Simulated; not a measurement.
System: chalcopyrite CuGaS₂. Method: PBE (PAW).

Numerical settings: plane-wave cutoff 520 eV, 10×10×10 k mesh, Fermi–Dirac smearing 0.01 eV, no spin polarisation, scalar-relativistic PAW data made under PBE.

The cell is scaled about its equilibrium volume (c/a stays at 1.982):

Shape and atoms are relaxed at each volume.

| V (Å³/atom) | P (GPa) | direct gap at Γ (eV) |
|---|---|---|
| 18.410 | 3.39 | 0.852 |
| 18.793 | 1.60 | 0.748 |
| 19.177 | 0.00 | 0.649 |
| 19.560 | -1.43 | 0.555 |
| 19.944 | -2.69 | 0.466 |

A straight line through the gaps at Γ against ln V gives a volume deformation potential dE_g(Γ)/d ln V of -4.8 eV: the gap at Γ widens under compression.

Measured, for comparison: band gap 2.5 eV (temperature not stated, no zero-point or thermal correction, direct or pseudo-direct at Γ; as tabulated in Ghosh et al. (2024), arXiv:2401.16805).

Spin–orbit coupling is not included.

The program is an electronic-structure code.
